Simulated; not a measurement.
**CH2Si (triplet): one geometry, many settings at distance Si1–H3 = 3.262 Å**

What do other methods and options give for CH2Si (triplet) at this geometry, and how long do they take?

Program: an electronic-structure code, Gaussian basis. Level of theory: the settings change from run to run. These are calculated values, not measurements.

14 further runs of the same task are left out: 3 for a mislabelled method, 10 that didn't finish, 1 set aside as unsound or not needed.

### Step 1. What is computed

The geometry derives from a PBE0/def2-TZVP stationary point (not a proven minimum). One bond is set to the value named and the two fragments are kept rigid.

4 atoms, charge 0, spin multiplicity 3.

Atoms are counted from 1 here; the program's logs count them from 0.

Bond lengths: Si1–C2 1.820 Å, Si1–H4 1.492 Å. Angles: C2–Si1–H4 125.7°.

### Step 2. CASSCF(4,5)/def2-SVP

File in.yaml:

```yaml
crystal:
  periodic: [false, false, false]
  atoms:
    - {symbol: Si, position_ang: [0.000000, -0.034415, 0.452813]}
    - {symbol: C, position_ang: [0.000000, -0.034415, -1.367443]}
    - {symbol: H, position_ang: [0.000000, 2.615933, 2.354471]}
    - {symbol: H, position_ang: [0.000000, -1.246904, 1.322789]}
basis:
  gaussian: {orbitals: def2-SVP}
magnetization: {spin_polarized: false, initial_magnetization: 2}
correlation: {active_space: {window: {electrons: 4, orbitals: 5}}}
accuracy: high
```

The run is started by

```sh
> dft run in.yaml --threads 1 --pin off --events-out ev --progress --plain --max-ram 2393MiB
```

The program printed:

```text
Functional definition: HF
  name "HF"
  cite "Fock, Z. Phys. 61, 126 (1930) doi:10.1007/BF01340294"
  parent pbe
  exchange = exact_x
  correlation = 0
777 factors; integrals over basis functions are off by at most 1.0e-8 eV
mean field evaluation 1: about -8909.0210 eV, gradient 1.2e1 eV
mean field evaluation 2: about -8909.0553 eV, gradient 1.2e1 eV
mean field evaluation 4: about -8911.2799 eV, gradient 4.4e0 eV
mean field evaluation 8: about -8912.1070 eV, gradient 7.2e-1 eV
mean field evaluation 16: about -8912.1322 eV, gradient 5.9e-5 eV
mean field evaluation 32: about -8911.5864 eV, gradient 5.0e-2 eV
mean field evaluation 64: about -8911.5635 eV, gradient 3.7e-2 eV
mean field evaluation 96: about -8911.5532 eV, gradient 1.2e0 eV
mean field evaluation 128: about -8911.5786 eV, gradient 5.4e-1 eV
mean field evaluation 160: about -8912.1314 eV, gradient 2.2e-1 eV
mean field evaluation 192: about -8912.1056 eV, gradient 8.2e-1 eV
mean field -8912.13217388 eV, -327.5148165300 hartree, gradient 2.0e-8 eV, S^2 2.000000; 14 other end points of the search recorded, 0 dependent functions left out
reference -8912.13217388 eV, -327.5148165300 hartree; 12, 10 occupied and 30, 32 virtual orbitals, 777 factors
state -8913.23926354 eV, -327.5555013245 hartree
Total energy: -8913.23926354 eV, -327.5555013245 hartree
```

Run time: 6.5 s. Hardware: 1 thread of Arm Neoverse N1, shared host.

From the report: 100 determinants; active occupations 1.84, 1.00, 0.96, 0.14, 0.05.

### Step 3. CCSD(T)/def2-SVP

in.yaml: that of step 2 with these lines changed.

```diff
@@ -10,3 +10,5 @@
 magnetization: {spin_polarized: false, initial_magnetization: 2}
-correlation: {active_space: {window: {electrons: 4, orbitals: 5}}}
-accuracy: high
+hamiltonian: {xc: {name: PBE}}
+correlation: {method: ccsd_t, electrons: all, diis_vectors: 4}
+scf: {omitted_lower_state_checks: [cluster_reference]}
+output: {forces: true}
```

The command is unchanged.

The program printed:

```text
Functional definition: PBE
  name "PBE"
  cite "Perdew, Burke & Ernzerhof, Phys. Rev. Lett. 77, 3865 (1996) doi:10.1103/PhysRevLett.77.3865"
  parent pbe
  parameter kappa = 0.804
  parameter beta = 0.06672455060314922
  exchange = pbe_x(kappa = kappa, mu = beta*pi^2/3)
  correlation = pbe_c(beta = beta)
these checks for a lower state are left out or cut short: cluster_reference
415 factors; integrals over basis functions are off by at most 9.9e-4 eV
mean field evaluation 1: about -8918.1925 eV, gradient 5.0e1 eV
mean field evaluation 2: about -8918.1865 eV, gradient 5.0e1 eV
mean field evaluation 4: about -8926.4222 eV, gradient 2.1e1 eV
mean field evaluation 8: about -8928.4858 eV, gradient 5.7e0 eV
mean field evaluation 16: about -8928.9353 eV, gradient 1.4e-1 eV
mean field evaluation 32: about -8928.4107 eV, gradient 8.7e0 eV
mean field evaluation 64: about -8928.8893 eV, gradient 2.4e-1 eV
mean field evaluation 96: about -8900.3537 eV, gradient 3.7e1 eV
mean field evaluation 128: about -8927.5411 eV, gradient 1.8e0 eV
mean field -8928.93583563 eV, -328.1323397094 hartree, gradient 2.8e-6 eV, S^2 2.000000; 7 other end points of the search recorded, 0 dependent functions left out
reference -8910.84476547 eV, -327.4675051437 hartree; 12, 10 occupied and 30, 32 virtual orbitals, 415 factors
second order -7.27856801 eV of doubles, -0.56486600 eV of singles
cycle   1  -6.76319812 eV  change     1.1e0 eV  update   1.7e-1
cycle   2  -7.38134093 eV  change   -6.2e-1 eV  update   8.2e-2
cycle   3  -7.52161119 eV  change   -1.4e-1 eV  update   2.9e-2
cycle   4  -7.55363660 eV  change   -3.2e-2 eV  update   1.6e-2
cycle   5  -7.57161202 eV  change   -1.8e-2 eV  update   1.1e-2
cycle   6  -7.57086208 eV  change    7.5e-4 eV  update   7.7e-3
cycle   7  -7.57748536 eV  change   -6.6e-3 eV  update   5.8e-3
cycle   8  -7.57796041 eV  change   -4.8e-4 eV  update   3.9e-3
cycle   9  -7.58016475 eV  change   -2.2e-3 eV  update   2.0e-3
cycle  10  -7.58065221 eV  change   -4.9e-4 eV  update   1.2e-3
cycle  11  -7.58095351 eV  change   -3.0e-4 eV  update   7.6e-4
cycle  12  -7.58132807 eV  change   -3.7e-4 eV  update   4.8e-4
cycle  13  -7.58151347 eV  change   -1.9e-4 eV  update   3.5e-4
cycle  14  -7.58180559 eV  change   -2.9e-4 eV  update   2.6e-4
cycle  15  -7.58191558 eV  change   -1.1e-4 eV  update   2.1e-4
cycle  16  -7.58209556 eV  change   -1.8e-4 eV  update   1.6e-4
cycle  17  -7.58213898 eV  change   -4.3e-5 eV  update   1.3e-4
cycle  18  -7.58220229 eV  change   -6.3e-5 eV  update   1.0e-4
cycle  19  -7.58224070 eV  change   -3.8e-5 eV  update   6.8e-5
cycle  20  -7.58224663 eV  change   -5.9e-6 eV  update   4.9e-5
cycle  21  -7.58228548 eV  change   -3.9e-5 eV  update   3.0e-5
cycle  22  -7.58228412 eV  change    1.4e-6 eV  update   2.0e-5
cycle  23  -7.58230808 eV  change   -2.4e-5 eV  update   1.5e-5
cycle  24  -7.58231138 eV  change   -3.3e-6 eV  update   1.0e-5
cycle  25  -7.58231319 eV  change   -1.8e-6 eV  update   7.6e-6
cycle  26  -7.58231511 eV  change   -1.9e-6 eV  update   5.6e-6
cycle  27  -7.58231227 eV  change    2.8e-6 eV  update   4.3e-6
cycle  28  -7.58231599 eV  change   -3.7e-6 eV  update   3.2e-6
cycle  29  -7.58231538 eV  change    6.1e-7 eV  update   2.5e-6
cycle  30  -7.58231730 eV  change   -1.9e-6 eV  update   1.6e-6
cycle  31  -7.58231799 eV  change   -6.9e-7 eV  update   9.8e-7
cycle  32  -7.58231848 eV  change   -5.0e-7 eV  update   6.5e-7
cycle  33  -7.58231896 eV  change   -4.7e-7 eV  update   3.9e-7
cycle  34  -7.58231884 eV  change    1.2e-7 eV  update   2.3e-7
cycle  35  -7.58231906 eV  change   -2.3e-7 eV  update   1.6e-7
cycle  36  -7.58231912 eV  change   -6.0e-8 eV  update   1.4e-7
cycle  37  -7.58231913 eV  change   -1.0e-8 eV  update   1.2e-7
cycle  38  -7.58231933 eV  change   -1.9e-7 eV  update   9.6e-8
cycle  39  -7.58231942 eV  change   -9.0e-8 eV  update   7.1e-8
cycle  40  -7.58231937 eV  change    4.4e-8 eV  update   5.5e-8
cycle  41  -7.58231938 eV  change   -4.9e-9 eV  update   4.2e-8
perturbative correction -0.59420174 eV, -0.0218365112 hartree
WARN: the results are in doubt because among natural orbitals full CI differs from the method by -0.097 eV
the calculation of the forces begins
Total energy: -8919.02128659 eV, -327.7679867526 hartree
Atom 0 at     0.000000    -0.034415     0.452813 Å, force     0.000000     0.110559    -2.451652 eV/Å
Atom 1 at     0.000000    -0.034415    -1.367443 Å, force     0.000000    -0.085679     2.551489 eV/Å
Atom 2 at     0.000000     2.615933     2.354471 Å, force    -0.000000     0.000234     0.003496 eV/Å
Atom 3 at     0.000000    -1.246904     1.322789 Å, force    -0.000000    -0.025114    -0.103332 eV/Å
Dipole moment:    -0.000000    -0.021799     0.405031 e Å
In doubt: among natural orbitals full CI differs from the method by -0.097 eV
Checks for a lower state left out: cluster_reference
```

It took 60 s on 1 thread of Arm Neoverse N1, shared host.

From the report: correlation -8.1765 eV; T1 0.027; largest double amplitude 0.16. The orbitals are Kohn-Sham ones, so correlation energy and T1 don't compare with those on Hartree-Fock orbitals. The program marks this result as in doubt; its last lines say why.

### Step 4. BCCD(T)/6-31G*

File in.yaml:

```yaml
crystal:
  periodic: [false, false, false]
  atoms:
    - {symbol: Si, position_ang: [0.000000, -0.034415, 0.452813]}
    - {symbol: C, position_ang: [0.000000, -0.034415, -1.367443]}
    - {symbol: H, position_ang: [0.000000, 2.615933, 2.354471]}
    - {symbol: H, position_ang: [0.000000, -1.246904, 1.322789]}
basis:
  gaussian: {orbitals: "6-31G*"}
magnetization: {spin_polarized: true, initial_magnetization: 2}
hamiltonian: {xc: {name: r2SCAN}, pseudopotentials: {relativity: scalar}}
correlation: {method: bccd_t, electrons: outside_noble_gas}
scf: {lower_state_search: full}
```

Same command.

The program printed:

```text
Functional definition: r2SCAN
  name "r2SCAN"
  cite "Furness, Kaplan, Ning, Perdew & Sun, J. Phys. Chem. Lett. 11, 8208 (2020) doi:10.1021/acs.jpclett.0c02405"
  cite "Furness, Kaplan, Ning, Perdew & Sun, J. Phys. Chem. Lett. 11, 9248 (2020) doi:10.1021/acs.jpclett.0c03077"
  parent r2scan
  parameter k0 = 0.174
  parameter k1 = 0.065
  parameter a1 = 4.9479
  exchange = r2scan_x(k0 = k0, k1 = k1, a1 = a1)
  correlation = r2scan_c
375 factors; integrals over basis functions are off by at most 9.1e-4 eV
mean field evaluation 1: about -8944.3993 eV, gradient 2.9e1 eV
mean field evaluation 2: about -8944.3946 eV, gradient 2.9e1 eV
mean field evaluation 4: about -8949.4387 eV, gradient 1.2e1 eV
mean field evaluation 8: about -8950.9222 eV, gradient 3.4e-1 eV
mean field evaluation 16: about -8950.9279 eV, gradient 4.2e-3 eV
mean field evaluation 32: about -8950.9954 eV, gradient 6.7e-4 eV
mean field evaluation 64: about -8951.0316 eV, gradient 1.1e-5 eV
mean field evaluation 96: about -8950.9429 eV, gradient 5.5e-1 eV
mean field evaluation 128: about -8950.9880 eV, gradient 4.2e-1 eV
mean field evaluation 160: about -8950.5145 eV, gradient 1.1e-1 eV
mean field evaluation 192: about -8937.5261 eV, gradient 1.4e1 eV
mean field evaluation 224: about -8950.5194 eV, gradient 3.9e0 eV
mean field evaluation 256: about -8950.9267 eV, gradient 2.2e-1 eV
mean field evaluation 288: about -8889.9058 eV, gradient 7.2e1 eV
mean field evaluation 320: about -8945.5120 eV, gradient 1.3e1 eV
mean field evaluation 352: about -8948.2892 eV, gradient 1.9e1 eV
mean field evaluation 384: about -8944.1888 eV, gradient 2.4e1 eV
mean field evaluation 416: about -8951.0316 eV, gradient 1.6e-4 eV
mean field -8951.03162405 eV, -328.9443449568 hartree, gradient 2.3e-6 eV, S^2 2.602821; 24 other end points of the search recorded, 0 dependent functions left out
6 core orbitals not correlated: weight in the atoms' cores, before any rotation towards them, 1.000 or more for the frozen orbitals, at most 0.000 for the correlated occupied ones
reference -8930.41036666 eV, -328.1865277253 hartree; 6, 4 occupied and 26, 28 virtual orbitals, 375 factors
second order -4.93162513 eV of doubles, -0.37476221 eV of singles
cycle   1  -5.20094968 eV  change    1.2e-1 eV  update   1.1e-1
cycle   2  -5.47055951 eV  change   -2.7e-1 eV  update   4.2e-2
cycle   3  -5.56216075 eV  change   -9.2e-2 eV  update   2.9e-2
cycle   4  -5.59034163 eV  change   -2.8e-2 eV  update   2.2e-2
cycle   5  -5.63544862 eV  change   -4.5e-2 eV  update   2.0e-2
cycle   6  -5.65804147 eV  change   -2.3e-2 eV  update   1.6e-2
cycle   7  -5.66258464 eV  change   -4.5e-3 eV  update   1.2e-2
cycle   8  -5.66998204 eV  change   -7.4e-3 eV  update   9.0e-3
cycle   9  -5.63372754 eV  change    3.6e-2 eV  update   6.1e-3
cycle  10  -5.67256787 eV  change   -3.9e-2 eV  update   3.5e-3
cycle  11  -5.63606978 eV  change    3.6e-2 eV  update   4.1e-3
cycle  12  -5.63803083 eV  change   -2.0e-3 eV  update   1.7e-3
cycle  13  -5.63732415 eV  change    7.1e-4 eV  update   1.0e-3
cycle  14  -5.63781411 eV  change   -4.9e-4 eV  update   6.5e-4
cycle  15  -5.64001626 eV  change   -2.2e-3 eV  update   3.9e-4
cycle  16  -5.63957977 eV  change    4.4e-4 eV  update   2.7e-4
cycle  17  -5.63819005 eV  change    1.4e-3 eV  update   1.9e-4
cycle  18  -5.63835784 eV  change   -1.7e-4 eV  update   1.0e-4
cycle  19  -5.63825808 eV  change    1.0e-4 eV  update   7.5e-5
cycle  20  -5.63826805 eV  change   -1.0e-5 eV  update   4.9e-5
cycle  21  -5.63828651 eV  change   -1.8e-5 eV  update   3.3e-5
cycle  22  -5.63826454 eV  change    2.2e-5 eV  update   2.0e-5
cycle  23  -5.63825812 eV  change    6.4e-6 eV  update   1.2e-5
cycle  24  -5.63826185 eV  change   -3.7e-6 eV  update   8.5e-6
cycle  25  -5.63825682 eV  change    5.0e-6 eV  update   5.7e-6
cycle  26  -5.63825876 eV  change   -1.9e-6 eV  update   4.0e-6
perturbative correction -0.49583764 eV, -0.0182216972 hartree
Total energy: -8936.54446307 eV, -328.4119516102 hartree
Relativity: scalar
```

Wall time 51 s (1 thread of Arm Neoverse N1, shared host).

From the report: ⟨S²⟩ of the determinant 2.603 (pure triplet: 2.00); correlation -6.1341 eV; largest double amplitude 0.16. The determinant is far from a pure spin state, so its energy mixes those of several spin states (harmless only where they are near-degenerate, as at dissociation).

### Step 5. BCCD/cc-pVDZ

File in.yaml:

```yaml
crystal:
  periodic: [false, false, false]
  atoms:
    - {symbol: Si, position_ang: [0.000000, -0.034415, 0.452813]}
    - {symbol: C, position_ang: [0.000000, -0.034415, -1.367443]}
    - {symbol: H, position_ang: [0.000000, 2.615933, 2.354471]}
    - {symbol: H, position_ang: [0.000000, -1.246904, 1.322789]}
basis:
  gaussian: {orbitals: cc-pVDZ}
magnetization: {spin_polarized: true, initial_magnetization: 2}
hamiltonian: {xc: {name: B3LYP}}
correlation: {method: bccd, electrons: outside_noble_gas}
scf: {lower_state_search: light}
```

Launched as before.

The program printed:

```text
Functional definition: B3LYP
  name "B3LYP"
  cite "Stephens, Devlin, Chabalowski & Frisch, J. Phys. Chem. 98, 11623 (1994) doi:10.1021/j100096a001"
  cite "Becke, Phys. Rev. A 38, 3098 (1988) doi:10.1103/PhysRevA.38.3098"
  cite "Lee, Yang & Parr, Phys. Rev. B 37, 785 (1988) doi:10.1103/PhysRevB.37.785"
  cite "Vosko, Wilk & Nusair, Can. J. Phys. 58, 1200 (1980) doi:10.1139/p80-159"
  parameter a0 = 0.2
  parameter ax = 0.72
  parameter ac = 0.81
  exchange = (1 - a0 - ax)*slater_x + ax*b88_x + a0*exact_x
  correlation = (1 - ac)*vwn_rpa_c + ac*lyp_c
405 factors; integrals over basis functions are off by at most 1.4e-3 eV
mean field evaluation 1: about -8932.2216 eV, gradient 2.9e1 eV
mean field evaluation 2: about -8932.2722 eV, gradient 2.9e1 eV
mean field evaluation 4: about -8936.5283 eV, gradient 1.2e1 eV
mean field evaluation 8: about -8938.3459 eV, gradient 4.1e-1 eV
mean field evaluation 16: about -8938.3694 eV, gradient 1.8e-2 eV
mean field evaluation 32: about -8938.3736 eV, gradient 4.0e-1 eV
mean field evaluation 64: about -8938.2862 eV, gradient 2.2e-2 eV
mean field evaluation 96: about -8938.3721 eV, gradient 1.6e-1 eV
mean field evaluation 128: about -8938.1869 eV, gradient 1.3e0 eV
mean field evaluation 160: about -8931.5753 eV, gradient 1.4e1 eV
mean field evaluation 192: about -8938.3694 eV, gradient 5.3e-3 eV
mean field -8938.38081698 eV, -328.4794363719 hartree, gradient 8.8e-6 eV, S^2 2.287338; 15 other end points of the search recorded, 0 dependent functions left out
6 core orbitals not correlated: weight in the atoms' cores, before any rotation towards them, 1.000 or more for the frozen orbitals, at most 0.000 for the correlated occupied ones
reference -8915.48199812 eV, -327.6379203002 hartree; 6, 4 occupied and 30, 32 virtual orbitals, 405 factors
second order -5.41496729 eV of doubles, -0.34889415 eV of singles
cycle   1  -5.80870547 eV  change   -4.3e-2 eV  update   1.2e-1
cycle   2  -6.08785553 eV  change   -2.8e-1 eV  update   4.5e-2
cycle   3  -6.19361285 eV  change   -1.1e-1 eV  update   2.8e-2
cycle   4  -6.21218839 eV  change   -1.9e-2 eV  update   2.1e-2
cycle   5  -6.22331797 eV  change   -1.1e-2 eV  update   1.8e-2
cycle   6  -6.23068451 eV  change   -7.4e-3 eV  update   1.7e-2
cycle   7  -6.23946457 eV  change   -8.8e-3 eV  update   1.5e-2
cycle   8  -6.25035300 eV  change   -1.1e-2 eV  update   1.4e-2
cycle   9  -6.25893948 eV  change   -8.6e-3 eV  update   1.3e-2
cycle  10  -6.25548708 eV  change    3.5e-3 eV  update   1.2e-2
cycle  11  -6.30207359 eV  change   -4.7e-2 eV  update   1.1e-2
cycle  12  -6.30493228 eV  change   -2.9e-3 eV  update   1.2e-2
cycle  13  -6.32734993 eV  change   -2.2e-2 eV  update   1.3e-2
cycle  14  -6.35449789 eV  change   -2.7e-2 eV  update   1.4e-2
cycle  15  -6.32707382 eV  change    2.7e-2 eV  update   1.5e-2
cycle  16  -6.31841388 eV  change    8.7e-3 eV  update   1.3e-2
cycle  17  -6.24229124 eV  change    7.6e-2 eV  update   1.3e-2
cycle  18  -6.33294070 eV  change   -9.1e-2 eV  update   9.4e-3
cycle  19  -6.33091193 eV  change    2.0e-3 eV  update   1.3e-2
cycle  20  -6.26873943 eV  change    6.2e-2 eV  update   1.3e-2
cycle  21  -6.37012535 eV  change   -1.0e-1 eV  update   7.8e-3
cycle  22  -6.31200347 eV  change    5.8e-2 eV  update   1.3e-2
cycle  23  -6.34261787 eV  change   -3.1e-2 eV  update   8.1e-3
cycle  24  -6.38796541 eV  change   -4.5e-2 eV  update   9.7e-3
cycle  25  -6.22337204 eV  change    1.6e-1 eV  update   1.2e-2
cycle  26  -6.23678099 eV  change   -1.3e-2 eV  update   1.3e-2
cycle  27  -6.31052680 eV  change   -7.4e-2 eV  update   9.6e-3
cycle  28  -6.30714607 eV  change    3.4e-3 eV  update   5.1e-3
cycle  29  -6.28940915 eV  change    1.8e-2 eV  update   4.7e-3
cycle  30  -6.32476493 eV  change   -3.5e-2 eV  update   5.8e-3
cycle  31  -6.30175835 eV  change    2.3e-2 eV  update   4.9e-3
cycle  32  -6.33767347 eV  change   -3.6e-2 eV  update   5.2e-3
cycle  33  -6.32105473 eV  change    1.7e-2 eV  update   5.8e-3
cycle  34  -6.33255874 eV  change   -1.2e-2 eV  update   4.2e-3
cycle  35  -6.34167313 eV  change   -9.1e-3 eV  update   3.3e-3
cycle  36  -6.33987984 eV  change    1.8e-3 eV  update   3.1e-3
cycle  37  -6.33318176 eV  change    6.7e-3 eV  update   3.2e-3
cycle  38  -6.33652990 eV  change   -3.3e-3 eV  update   2.2e-3
cycle  39  -6.33935770 eV  change   -2.8e-3 eV  update   2.8e-3
cycle  40  -6.33828595 eV  change    1.1e-3 eV  update   2.6e-3
cycle  41  -6.34019513 eV  change   -1.9e-3 eV  update   2.8e-3
cycle  42  -6.34291084 eV  change   -2.7e-3 eV  update   3.0e-3
cycle  43  -6.34301559 eV  change   -1.0e-4 eV  update   1.8e-3
cycle  44  -6.34124440 eV  change    1.8e-3 eV  update   1.5e-3
cycle  45  -6.34115331 eV  change    9.1e-5 eV  update   1.4e-3
cycle  46  -6.33944376 eV  change    1.7e-3 eV  update   1.3e-3
cycle  47  -6.34048170 eV  change   -1.0e-3 eV  update   1.3e-3
cycle  48  -6.34065884 eV  change   -1.8e-4 eV  update   1.3e-3
cycle  49  -6.34061748 eV  change    4.1e-5 eV  update   1.3e-3
cycle  50  -6.34067286 eV  change   -5.5e-5 eV  update   1.3e-3
cycle  51  -6.34068878 eV  change   -1.6e-5 eV  update   1.3e-3
cycle  52  -6.34068859 eV  change    1.9e-7 eV  update   1.3e-3
cycle  53  -6.34053930 eV  change    1.5e-4 eV  update   1.3e-3
cycle  54  -6.34117806 eV  change   -6.4e-4 eV  update   1.3e-3
cycle  55  -6.34156575 eV  change   -3.9e-4 eV  update   1.3e-3
cycle  56  -6.34187026 eV  change   -3.0e-4 eV  update   1.3e-3
cycle  57  -6.34201636 eV  change   -1.5e-4 eV  update   1.3e-3
cycle   1  -6.34305450 eV  update   1.1e-3
cycle   2  -6.34229031 eV  change    7.6e-4 eV  update   9.4e-4
cycle   3  -6.34293460 eV  change   -6.4e-4 eV  update   8.7e-4
cycle   4  -6.34298876 eV  change   -5.4e-5 eV  update   7.8e-4
cycle   5  -6.34278662 eV  change    2.0e-4 eV  update   7.6e-4
cycle   6  -6.34283255 eV  change   -4.6e-5 eV  update   7.3e-4
cycle   7  -6.34264561 eV  change    1.9e-4 eV  update   6.8e-4
cycle   8  -6.34247987 eV  change    1.7e-4 eV  update   6.2e-4
cycle   9  -6.34235958 eV  change    1.2e-4 eV  update   5.8e-4
cycle  10  -6.34222491 eV  change    1.3e-4 eV  update   5.5e-4
cycle  11  -6.34195177 eV  change    2.7e-4 eV  update   5.2e-4
cycle  12  -6.34211916 eV  change   -1.7e-4 eV  update   4.8e-4
cycle  13  -6.34191585 eV  change    2.0e-4 eV  update   4.6e-4
cycle  14  -6.34192969 eV  change   -1.4e-5 eV  update   4.6e-4
cycle  15  -6.34175572 eV  change    1.7e-4 eV  update   4.6e-4
cycle  16  -6.34185240 eV  change   -9.7e-5 eV  update   4.4e-4
cycle  17  -6.34180526 eV  change    4.7e-5 eV  update   4.3e-4
cycle  18  -6.34181413 eV  change   -8.9e-6 eV  update   4.2e-4
cycle  19  -6.34111161 eV  change    7.0e-4 eV  update   3.9e-4
cycle  20  -6.34133103 eV  change   -2.2e-4 eV  update   3.3e-4
cycle  21  -6.34218508 eV  change   -8.5e-4 eV  update   2.7e-4
cycle  22  -6.34214391 eV  change    4.1e-5 eV  update   1.5e-4
cycle  23  -6.34219762 eV  change   -5.4e-5 eV  update   1.3e-4
cycle  24  -6.34207515 eV  change    1.2e-4 eV  update   9.8e-5
cycle  25  -6.34251063 eV  change   -4.4e-4 eV  update   8.2e-5
cycle  26  -6.34230934 eV  change    2.0e-4 eV  update   7.4e-5
cycle  27  -6.34219067 eV  change    1.2e-4 eV  update   6.0e-5
cycle  28  -6.34220154 eV  change   -1.1e-5 eV  update   4.5e-5
cycle  29  -6.34240292 eV  change   -2.0e-4 eV  update   3.6e-5
cycle  30  -6.34227454 eV  change    1.3e-4 eV  update   3.5e-5
cycle  31  -6.34228254 eV  change   -8.0e-6 eV  update   2.6e-5
cycle  32  -6.34229277 eV  change   -1.0e-5 eV  update   2.2e-5
cycle  33  -6.34230867 eV  change   -1.6e-5 eV  update   2.0e-5
cycle  34  -6.34230454 eV  change    4.1e-6 eV  update   1.8e-5
cycle  35  -6.34232332 eV  change   -1.9e-5 eV  update   1.6e-5
cycle  36  -6.34234397 eV  change   -2.1e-5 eV  update   1.3e-5
cycle  37  -6.34234955 eV  change   -5.6e-6 eV  update   8.9e-6
WARN: the results are in doubt because among natural orbitals full CI differs from the method by -0.160 eV
Total energy: -8921.82434767 eV, -327.8709973471 hartree
In doubt: among natural orbitals full CI differs from the method by -0.160 eV
```

It took 25 s on 1 thread of Arm Neoverse N1, shared host.

From the report: ⟨S²⟩ of the determinant 2.287 (pure triplet: 2.00); correlation -6.3423 eV; largest double amplitude 0.15. The program marks this result as in doubt; its last lines say why.

[end of part 1 of 2]
